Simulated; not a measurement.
**CH3Si (doublet): wB97M-V, B2PLYP, RPA-PBE over vertical spin and charge gaps and displaced geometries, cc-pVDZ**

Aim: run CH3Si (doublet) with these functionals over vertical spin and charge gaps and displaced geometries, and hold them against the top wave-function level at the same points.

Program: an electronic-structure code, Gaussian basis. Level of theory: cc-pVDZ, all electrons in the functionals, frozen cores in the correlation of double hybrids and RPA. These are calculated values, not measurements.

The runs, in order: wB97M-V, B2PLYP, RPA-PBE, at charge 0, doublet; charge 0, quartet; charge 1, singlet; charge 1, triplet; displaced geometry v1; displaced geometry v2.

21 further runs of the same task are left out: 1 for a known fault of the program, 8 that didn't finish, 12 set aside as unsound or not needed.

## 1. The geometry

The geometry is a PBE0/def2-TZVP stationary point (not a proven minimum).

5 atoms, charge 0, spin multiplicity 2.

Atoms are counted from 1 here; the program's logs count them from 0.

Bond lengths: Si1–C2 1.889 Å, C2–H3 1.094 Å, C2–H4 1.094 Å, C2–H5 1.104 Å. Angles: Si1–C2–H3 114.9°, Si1–C2–H4 114.9°, Si1–C2–H5 103.3°, H3–C2–H4 109.8°, H3–C2–H5 106.5°, H4–C2–H5 106.5°.

No dispersion term is added; wB97M-V holds VV10 nonlocal correlation.

The geometry shown and the zero of energy belong to the point charge 0, doublet. The yardstick, UCCSDT(Q), and other wave-function levels (R restricted, U unrestricted, valence and pair active spaces) come from earlier runs.

## 2. wB97M-V, charge 0, doublet

Input file in.yaml:

```yaml
crystal:
  periodic: [false, false, false]
  atoms:
    - {symbol: Si, position_ang: [-0.001312, 0.000000, 0.686035]}
    - {symbol: C, position_ang: [-0.011727, 0.000000, -1.202731]}
    - {symbol: H, position_ang: [-0.442590, -0.894419, -1.661140]}
    - {symbol: H, position_ang: [-0.442590, 0.894419, -1.661140]}
    - {symbol: H, position_ang: [1.061461, 0.000000, -1.461718]}
basis:
  gaussian: {orbitals: cc-pVDZ}
magnetization: {spin_polarized: true, initial_magnetization: 1}
hamiltonian: {xc: {name: wB97M-V}}
output: {forces: true, orbitals: {seedname: orbitals}}
```

Started as:

```bash
dft run in.yaml --threads 1 --pin off --events-out ev --progress --plain --max-ram 2393MiB
```

Standard output, shortened:

```text
Functional definition: wB97M-V
  name "wB97M-V"
  cite "Mardirossian & Head-Gordon, J. Chem. Phys. 144, 214110 (2016) doi:10.1063/1.4952647"
  cite "Becke, J. Chem. Phys. 107, 8554 (1997) doi:10.1063/1.475007"
  cite "Vydrov & Van Voorhis, J. Chem. Phys. 133, 244103 (2010) doi:10.1063/1.3521275"
  # Of w^i u^j: cxij and so on, Table III.
[...]
  gx(w, u) = 1 - cx + cx01*u + cx10*w
  gss(w, u) = css00 + css04*u^4 + css10*w + css20*w^2 + css43*w^4*u^3
  gos(w, u) = cos00 + cos10*w + (cos20 + cos21*u)*w^2 + (cos60 + cos61*u)*w^6
[...]
      + integral(e_c_pw_mod_opposite_spin*gos(b97_w_opposite, b97_u_opposite)) + vv10(b, c)
445 factors; integrals over basis functions are off by at most 9.8e-4 eV
162 factors; integrals over basis functions are off by at most 6.1e-6 eV
[...]
mean field -8959.71383924 eV, -329.2634104801 hartree, gradient 4.8e-8 eV, S^2 0.751400; 1 other end points of the search recorded, 0 dependent functions left out
[...]
reference -8959.71387016 eV, -329.2634116162 hartree; 12, 11 occupied and 35, 36 virtual orbitals, 445 factors
Total energy: -8959.71387016 eV, -329.2634116162 hartree
Atom 0 at    -0.001312     0.000000     0.686035 Å, force     0.011358     0.000000     0.263637 eV/Å
Atom 1 at    -0.011727     0.000000    -1.202731 Å, force    -0.030066    -0.000000     0.082145 eV/Å
Atom 2 at    -0.442590    -0.894419    -1.661140 Å, force    -0.109762    -0.237304    -0.142524 eV/Å
Atom 3 at    -0.442590     0.894419    -1.661140 Å, force    -0.109762     0.237304    -0.142524 eV/Å
Atom 4 at     1.061461     0.000000    -1.461718 Å, force     0.238231    -0.000000    -0.060733 eV/Å
Dipole moment:     0.002443     0.000000    -0.235332 e Å
```

Wall time 13 s (1 thread of Arm Neoverse V2, shared host).

From the report: ⟨S²⟩ of the determinant 0.751 (pure doublet: 0.75).

## 3. wB97M-V, charge 0, quartet

in.yaml: that of step 2 with these lines changed.

```diff
@@ -10,4 +10,4 @@
   gaussian: {orbitals: cc-pVDZ}
-magnetization: {spin_polarized: true, initial_magnetization: 1}
+magnetization: {spin_polarized: true, initial_magnetization: 3}
 hamiltonian: {xc: {name: wB97M-V}}
-output: {forces: true, orbitals: {seedname: orbitals}}
+output: {orbitals: {seedname: orbitals}}
```

Launched as before.

Standard output, shortened:

```text
Functional definition: wB97M-V
  name "wB97M-V"
  cite "Mardirossian & Head-Gordon, J. Chem. Phys. 144, 214110 (2016) doi:10.1063/1.4952647"
  cite "Becke, J. Chem. Phys. 107, 8554 (1997) doi:10.1063/1.475007"
  cite "Vydrov & Van Voorhis, J. Chem. Phys. 133, 244103 (2010) doi:10.1063/1.3521275"
  # Of w^i u^j: cxij and so on, Table III.
[...]
  gx(w, u) = 1 - cx + cx01*u + cx10*w
  gss(w, u) = css00 + css04*u^4 + css10*w + css20*w^2 + css43*w^4*u^3
  gos(w, u) = cos00 + cos10*w + (cos20 + cos21*u)*w^2 + (cos60 + cos61*u)*w^6
[...]
      + integral(e_c_pw_mod_opposite_spin*gos(b97_w_opposite, b97_u_opposite)) + vv10(b, c)
445 factors; integrals over basis functions are off by at most 9.8e-4 eV
162 factors; integrals over basis functions are off by at most 6.1e-6 eV
[...]
mean field -8957.48773255 eV, -329.1816025679 hartree, gradient 3.0e-5 eV, S^2 3.750827; 0 other end points of the search recorded, 0 dependent functions left out
reference -8957.48776252 eV, -329.1816036692 hartree; 13, 10 occupied and 34, 37 virtual orbitals, 445 factors
Total energy: -8957.48776252 eV, -329.1816036692 hartree
```

It took 5.5 s on 1 thread of Arm Neoverse V2, shared host.

From the report: ⟨S²⟩ of the determinant 3.751 (pure quartet: 3.75).

From charge 0, doublet: +214.8 kJ/mol.

## 4. wB97M-V, charge 1, singlet

in.yaml: that of step 3 with these lines changed.

```diff
@@ -10,4 +10,4 @@
   gaussian: {orbitals: cc-pVDZ}
-magnetization: {spin_polarized: true, initial_magnetization: 3}
+total_charge: 1
 hamiltonian: {xc: {name: wB97M-V}}
-output: {orbitals: {seedname: orbitals}}
+output: {forces: true, orbitals: {seedname: orbitals}}
```

Same command.

Standard output, shortened:

```text
Functional definition: wB97M-V
  name "wB97M-V"
  cite "Mardirossian & Head-Gordon, J. Chem. Phys. 144, 214110 (2016) doi:10.1063/1.4952647"
  cite "Becke, J. Chem. Phys. 107, 8554 (1997) doi:10.1063/1.475007"
  cite "Vydrov & Van Voorhis, J. Chem. Phys. 133, 244103 (2010) doi:10.1063/1.3521275"
  # Of w^i u^j: cxij and so on, Table III.
[...]
  gx(w, u) = 1 - cx + cx01*u + cx10*w
  gss(w, u) = css00 + css04*u^4 + css10*w + css20*w^2 + css43*w^4*u^3
  gos(w, u) = cos00 + cos10*w + (cos20 + cos21*u)*w^2 + (cos60 + cos61*u)*w^6
[...]
      + integral(e_c_pw_mod_opposite_spin*gos(b97_w_opposite, b97_u_opposite)) + vv10(b, c)
445 factors; integrals over basis functions are off by at most 9.8e-4 eV
162 factors; integrals over basis functions are off by at most 6.1e-6 eV
[...]
mean field -8952.85482407 eV, -329.0113463217 hartree, gradient 2.3e-5 eV, S^2 0.000000; 0 other end points of the search recorded, 0 dependent functions left out
[...]
reference -8952.85485591 eV, -329.0113474917 hartree; 11, 11 occupied and 36, 36 virtual orbitals, 445 factors
Total energy: -8952.85485591 eV, -329.0113474917 hartree
Atom 0 at    -0.001312     0.000000     0.686035 Å, force    -0.115425     0.000000    -1.312331 eV/Å
Atom 1 at    -0.011727     0.000000    -1.202731 Å, force     0.311239    -0.000000     1.513672 eV/Å
Atom 2 at    -0.442590    -0.894419    -1.661140 Å, force    -0.269651    -0.348838    -0.056509 eV/Å
Atom 3 at    -0.442590     0.894419    -1.661140 Å, force    -0.269651     0.348838    -0.056509 eV/Å
Atom 4 at     1.061461     0.000000    -1.461718 Å, force     0.343488     0.000000    -0.088322 eV/Å
Dipole moment:     0.003730    -0.000000     0.214766 e Å
```

Run time: 3 s. Hardware: 1 thread of Arm Neoverse V2, shared host.

From charge 0, doublet: +661.8 kJ/mol.

## 5. wB97M-V, charge 1, triplet

in.yaml: that of step 4 with these lines changed.

```diff
@@ -11,2 +11,3 @@
 total_charge: 1
+magnetization: {spin_polarized: true, initial_magnetization: 2}
 hamiltonian: {xc: {name: wB97M-V}}
```

The command is unchanged.

Standard output, shortened:

```text
Functional definition: wB97M-V
  name "wB97M-V"
  cite "Mardirossian & Head-Gordon, J. Chem. Phys. 144, 214110 (2016) doi:10.1063/1.4952647"
  cite "Becke, J. Chem. Phys. 107, 8554 (1997) doi:10.1063/1.475007"
  cite "Vydrov & Van Voorhis, J. Chem. Phys. 133, 244103 (2010) doi:10.1063/1.3521275"
  # Of w^i u^j: cxij and so on, Table III.
[...]
  gx(w, u) = 1 - cx + cx01*u + cx10*w
  gss(w, u) = css00 + css04*u^4 + css10*w + css20*w^2 + css43*w^4*u^3
  gos(w, u) = cos00 + cos10*w + (cos20 + cos21*u)*w^2 + (cos60 + cos61*u)*w^6
[...]
      + integral(e_c_pw_mod_opposite_spin*gos(b97_w_opposite, b97_u_opposite)) + vv10(b, c)
445 factors; integrals over basis functions are off by at most 9.8e-4 eV
162 factors; integrals over basis functions are off by at most 6.1e-6 eV
[...]
mean field -8950.29849952 eV, -328.9174031273 hartree, gradient 2.0e-7 eV, S^2 2.003495; 1 other end points of the search recorded, 0 dependent functions left out
[...]
reference -8950.29853044 eV, -328.9174042635 hartree; 12, 10 occupied and 35, 37 virtual orbitals, 445 factors
Total energy: -8950.29853044 eV, -328.9174042635 hartree
Atom 0 at    -0.001312     0.000000     0.686035 Å, force    -0.052216     0.000000     0.386659 eV/Å
Atom 1 at    -0.011727     0.000000    -1.202731 Å, force     0.263201    -0.000000    -1.659168 eV/Å
Atom 2 at    -0.442590    -0.894419    -1.661140 Å, force    -0.268771    -0.441818     0.434311 eV/Å
Atom 3 at    -0.442590     0.894419    -1.661140 Å, force    -0.268771     0.441818     0.434311 eV/Å
Atom 4 at     1.061461     0.000000    -1.461718 Å, force     0.326557     0.000000     0.403886 eV/Å
Dipole moment:     0.026322     0.000000     0.114123 e Å
```

Run time: 13 s. Hardware: 1 thread of Arm Neoverse V2, shared host.

From the report: ⟨S²⟩ of the determinant 2.003 (pure triplet: 2.00).

From charge 0, doublet: +908.4 kJ/mol.

## 6. wB97M-V, displaced geometry v1

Input file in.yaml:

```yaml
crystal:
  periodic: [false, false, false]
  atoms:
    - {symbol: Si, position_ang: [0.001411, 0.004028, 0.692722]}
    - {symbol: C, position_ang: [-0.009837, -0.012115, -1.207197]}
    - {symbol: H, position_ang: [-0.392736, -0.847224, -1.708219]}
    - {symbol: H, position_ang: [-0.495513, 0.878801, -1.678417]}
    - {symbol: H, position_ang: [0.966154, 0.000560, -1.530484]}
basis:
  gaussian: {orbitals: cc-pVDZ}
magnetization: {spin_polarized: true, initial_magnetization: 1}
hamiltonian: {xc: {name: wB97M-V}}
output: {orbitals: {seedname: orbitals}}
```

Same command.

Standard output, shortened:

```text
Functional definition: wB97M-V
  name "wB97M-V"
  cite "Mardirossian & Head-Gordon, J. Chem. Phys. 144, 214110 (2016) doi:10.1063/1.4952647"
  cite "Becke, J. Chem. Phys. 107, 8554 (1997) doi:10.1063/1.475007"
  cite "Vydrov & Van Voorhis, J. Chem. Phys. 133, 244103 (2010) doi:10.1063/1.3521275"
  # Of w^i u^j: cxij and so on, Table III.
[...]
  gx(w, u) = 1 - cx + cx01*u + cx10*w
  gss(w, u) = css00 + css04*u^4 + css10*w + css20*w^2 + css43*w^4*u^3
  gos(w, u) = cos00 + cos10*w + (cos20 + cos21*u)*w^2 + (cos60 + cos61*u)*w^6
[...]
      + integral(e_c_pw_mod_opposite_spin*gos(b97_w_opposite, b97_u_opposite)) + vv10(b, c)
444 factors; integrals over basis functions are off by at most 1.0e-3 eV
162 factors; integrals over basis functions are off by at most 6.5e-6 eV
[...]
mean field -8959.49776183 eV, -329.2554697814 hartree, gradient 2.6e-6 eV, S^2 0.751382; 2 other end points of the search recorded, 0 dependent functions left out
reference -8959.49779248 eV, -329.2554709078 hartree; 12, 11 occupied and 35, 36 virtual orbitals, 444 factors
Total energy: -8959.49779248 eV, -329.2554709078 hartree
```

Run time: 13 s. Hardware: 1 thread of Arm Neoverse V2, shared host.

From the report: ⟨S²⟩ of the determinant 0.751 (pure doublet: 0.75).

From charge 0, doublet: +20.8 kJ/mol.

## 7. wB97M-V, displaced geometry v2

Input file in.yaml:

```yaml
crystal:
  periodic: [false, false, false]
  atoms:
    - {symbol: Si, position_ang: [0.049325, 0.002385, 0.684119]}
    - {symbol: C, position_ang: [-0.125964, 0.010759, -1.193053]}
    - {symbol: H, position_ang: [-0.480207, -0.916084, -1.659642]}
    - {symbol: H, position_ang: [-0.397098, 0.817486, -1.641428]}
    - {symbol: H, position_ang: [1.003894, -0.096068, -1.544889]}
basis:
  gaussian: {orbitals: cc-pVDZ}
magnetization: {spin_polarized: true, initial_magnetization: 1}
hamiltonian: {xc: {name: wB97M-V}}
output: {orbitals: {seedname: orbitals}}
```

The command is unchanged.

Standard output, shortened:

```text
Functional definition: wB97M-V
  name "wB97M-V"
  cite "Mardirossian & Head-Gordon, J. Chem. Phys. 144, 214110 (2016) doi:10.1063/1.4952647"
  cite "Becke, J. Chem. Phys. 107, 8554 (1997) doi:10.1063/1.475007"
  cite "Vydrov & Van Voorhis, J. Chem. Phys. 133, 244103 (2010) doi:10.1063/1.3521275"
  # Of w^i u^j: cxij and so on, Table III.
[...]
  gx(w, u) = 1 - cx + cx01*u + cx10*w
  gss(w, u) = css00 + css04*u^4 + css10*w + css20*w^2 + css43*w^4*u^3
  gos(w, u) = cos00 + cos10*w + (cos20 + cos21*u)*w^2 + (cos60 + cos61*u)*w^6
[...]
      + integral(e_c_pw_mod_opposite_spin*gos(b97_w_opposite, b97_u_opposite)) + vv10(b, c)
444 factors; integrals over basis functions are off by at most 1.2e-3 eV
162 factors; integrals over basis functions are off by at most 6.3e-6 eV
[...]
mean field -8959.15357683 eV, -329.2428212162 hartree, gradient 6.8e-6 eV, S^2 0.751422; 2 other end points of the search recorded, 0 dependent functions left out
reference -8959.15360743 eV, -329.2428223407 hartree; 12, 11 occupied and 35, 36 virtual orbitals, 444 factors
Total energy: -8959.15360743 eV, -329.2428223407 hartree
```

Run time: 11 s. Hardware: 1 thread of Arm Neoverse V2, shared host.

From the report: ⟨S²⟩ of the determinant 0.751 (pure doublet: 0.75).

From charge 0, doublet: +54.1 kJ/mol.

## 8. B2PLYP, charge 0, doublet

Input file in.yaml:

```yaml
crystal:
  periodic: [false, false, false]
  atoms:
    - {symbol: Si, position_ang: [-0.001312, 0.000000, 0.686035]}
    - {symbol: C, position_ang: [-0.011727, 0.000000, -1.202731]}
    - {symbol: H, position_ang: [-0.442590, -0.894419, -1.661140]}
    - {symbol: H, position_ang: [-0.442590, 0.894419, -1.661140]}
    - {symbol: H, position_ang: [1.061461, 0.000000, -1.461718]}
basis:
  gaussian: {orbitals: cc-pVDZ}
magnetization: {spin_polarized: true, initial_magnetization: 1}
hamiltonian: {xc: {name: B2PLYP}}
correlation: {electrons: outside_noble_gas}
```

The command is unchanged.

Standard output, shortened:

```text
Functional definition: B2PLYP
  name "B2PLYP"
  cite "Grimme, J. Chem. Phys. 124, 034108 (2006) doi:10.1063/1.2148954"
  cite "Becke, Phys. Rev. A 38, 3098 (1988) doi:10.1103/PhysRevA.38.3098"
  cite "Lee, Yang & Parr, Phys. Rev. B 37, 785 (1988) doi:10.1103/PhysRevB.37.785"
[...]
445 factors; integrals over basis functions are off by at most 9.8e-4 eV
[...]
mean field -8954.35121051 eV, -329.0663375089 hartree, gradient 1.8e-6 eV, S^2 0.757869; 4 other end points of the search recorded, 0 dependent functions left out
6 core orbitals not correlated: weight in the atoms' cores, before any rotation towards them, 1.000 or more for the frozen orbitals, at most 0.000 for the correlated occupied ones
reference -8954.35132716 eV, -329.0663417956 hartree; 6, 5 occupied and 35, 36 virtual orbitals, 445 factors
second order -7.09463804 eV of doubles, -0.00000000 eV of singles
Total energy: -8956.26687943 eV, -329.1367370432 hartree
```

Wall time 3.2 s (1 thread of Arm Neoverse V2, shared host).

From the report: ⟨S²⟩ of the determinant 0.758 (pure doublet: 0.75).

## 9. B2PLYP, charge 0, quartet

in.yaml: that of step 8 with these lines changed.

```diff
@@ -10,3 +10,3 @@
   gaussian: {orbitals: cc-pVDZ}
-magnetization: {spin_polarized: true, initial_magnetization: 1}
+magnetization: {spin_polarized: true, initial_magnetization: 3}
 hamiltonian: {xc: {name: B2PLYP}}
```

Launched as before.

Standard output, shortened:

```text
Functional definition: B2PLYP
  name "B2PLYP"
  cite "Grimme, J. Chem. Phys. 124, 034108 (2006) doi:10.1063/1.2148954"
  cite "Becke, Phys. Rev. A 38, 3098 (1988) doi:10.1103/PhysRevA.38.3098"
  cite "Lee, Yang & Parr, Phys. Rev. B 37, 785 (1988) doi:10.1103/PhysRevB.37.785"
[...]
445 factors; integrals over basis functions are off by at most 9.8e-4 eV
[...]
mean field -8952.48555382 eV, -328.9977758901 hartree, gradient 6.3e-6 eV, S^2 3.751977; 0 other end points of the search recorded, 0 dependent functions left out
6 core orbitals not correlated: weight in the atoms' cores, before any rotation towards them, 1.000 or more for the frozen orbitals, at most 0.000 for the correlated occupied ones
reference -8952.48567080 eV, -328.9977801890 hartree; 7, 4 occupied and 34, 37 virtual orbitals, 445 factors
second order -6.55926662 eV of doubles, -0.00000000 eV of singles
Total energy: -8954.25667278 eV, -329.0628633116 hartree
```

Wall time 1.4 s (1 thread of Arm Neoverse V2, shared host).

From the report: ⟨S²⟩ of the determinant 3.752 (pure quartet: 3.75).

From charge 0, doublet: +194.0 kJ/mol.

## 10. B2PLYP, charge 1, singlet

in.yaml: that of step 9 with these lines changed.

```diff
@@ -10,3 +10,3 @@
   gaussian: {orbitals: cc-pVDZ}
-magnetization: {spin_polarized: true, initial_magnetization: 3}
+total_charge: 1
 hamiltonian: {xc: {name: B2PLYP}}
```

The command is unchanged.

Standard output, shortened:

```text
Functional definition: B2PLYP
  name "B2PLYP"
  cite "Grimme, J. Chem. Phys. 124, 034108 (2006) doi:10.1063/1.2148954"
  cite "Becke, Phys. Rev. A 38, 3098 (1988) doi:10.1103/PhysRevA.38.3098"
  cite "Lee, Yang & Parr, Phys. Rev. B 37, 785 (1988) doi:10.1103/PhysRevB.37.785"
[...]
445 factors; integrals over basis functions are off by at most 9.8e-4 eV
[...]
mean field -8947.42377156 eV, -328.8117588230 hartree, gradient 1.8e-6 eV, S^2 0.000000; 0 other end points of the search recorded, 0 dependent functions left out
6 core orbitals not correlated: weight in the atoms' cores, before any rotation towards them, 1.000 or more for the frozen orbitals, at most 0.000 for the correlated occupied ones
reference -8947.42389063 eV, -328.8117631988 hartree; 5, 5 occupied and 36, 36 virtual orbitals, 445 factors
second order -6.90327498 eV of doubles, -0.00000000 eV of singles
Total energy: -8949.28777487 eV, -328.8802596814 hartree
```

Wall time 0.9 s (1 thread of Arm Neoverse V2, shared host).

From charge 0, doublet: +673.4 kJ/mol.

## 11. B2PLYP, charge 1, triplet

in.yaml: that of step 10 with these lines changed.

```diff
@@ -11,2 +11,3 @@
 total_charge: 1
+magnetization: {spin_polarized: true, initial_magnetization: 2}
 hamiltonian: {xc: {name: B2PLYP}}
```

Launched as before.

Standard output, shortened:

```text
Functional definition: B2PLYP
  name "B2PLYP"
  cite "Grimme, J. Chem. Phys. 124, 034108 (2006) doi:10.1063/1.2148954"
  cite "Becke, Phys. Rev. A 38, 3098 (1988) doi:10.1103/PhysRevA.38.3098"
  cite "Lee, Yang & Parr, Phys. Rev. B 37, 785 (1988) doi:10.1103/PhysRevB.37.785"
[...]
445 factors; integrals over basis functions are off by at most 9.8e-4 eV
[...]
mean field -8945.31496415 eV, -328.7342615802 hartree, gradient 2.6e-6 eV, S^2 2.008255; 2 other end points of the search recorded, 0 dependent functions left out
6 core orbitals not correlated: weight in the atoms' cores, before any rotation towards them, 1.000 or more for the frozen orbitals, at most 0.000 for the correlated occupied ones
reference -8945.31508313 eV, -328.7342659525 hartree; 6, 4 occupied and 35, 37 virtual orbitals, 445 factors
second order -6.21317612 eV of doubles, -0.00000000 eV of singles
Total energy: -8946.99264068 eV, -328.7959150555 hartree
```

Wall time 2.8 s (1 thread of Arm Neoverse V2, shared host).

From the report: ⟨S²⟩ of the determinant 2.008 (pure triplet: 2.00).

From charge 0, doublet: +894.8 kJ/mol.

## 12. B2PLYP, displaced geometry v1

Input file in.yaml:

```yaml
crystal:
  periodic: [false, false, false]
  atoms:
    - {symbol: Si, position_ang: [0.001411, 0.004028, 0.692722]}
    - {symbol: C, position_ang: [-0.009837, -0.012115, -1.207197]}
    - {symbol: H, position_ang: [-0.392736, -0.847224, -1.708219]}
    - {symbol: H, position_ang: [-0.495513, 0.878801, -1.678417]}
    - {symbol: H, position_ang: [0.966154, 0.000560, -1.530484]}
basis:
  gaussian: {orbitals: cc-pVDZ}
magnetization: {spin_polarized: true, initial_magnetization: 1}
hamiltonian: {xc: {name: B2PLYP}}
correlation: {electrons: outside_noble_gas}
```

Launched as before.

Standard output, shortened:

```text
Functional definition: B2PLYP
  name "B2PLYP"
  cite "Grimme, J. Chem. Phys. 124, 034108 (2006) doi:10.1063/1.2148954"
  cite "Becke, Phys. Rev. A 38, 3098 (1988) doi:10.1103/PhysRevA.38.3098"
  cite "Lee, Yang & Parr, Phys. Rev. B 37, 785 (1988) doi:10.1103/PhysRevB.37.785"
[...]
444 factors; integrals over basis functions are off by at most 1.0e-3 eV
[...]
mean field -8954.14545261 eV, -329.0587760457 hartree, gradient 8.0e-8 eV, S^2 0.757786; 4 other end points of the search recorded, 0 dependent functions left out
6 core orbitals not correlated: weight in the atoms' cores, before any rotation towards them, 1.000 or more for the frozen orbitals, at most 0.000 for the correlated occupied ones
reference -8954.14556770 eV, -329.0587802750 hartree; 6, 5 occupied and 35, 36 virtual orbitals, 444 factors
second order -7.03989015 eV of doubles, -0.00000000 eV of singles
Total energy: -8956.04633804 eV, -329.1286322966 hartree
```

Wall time 4.3 s (1 thread of Arm Neoverse V2, shared host).

From the report: ⟨S²⟩ of the determinant 0.758 (pure doublet: 0.75).

From charge 0, doublet: +21.3 kJ/mol.

(Part 1 of 2 ends here.)
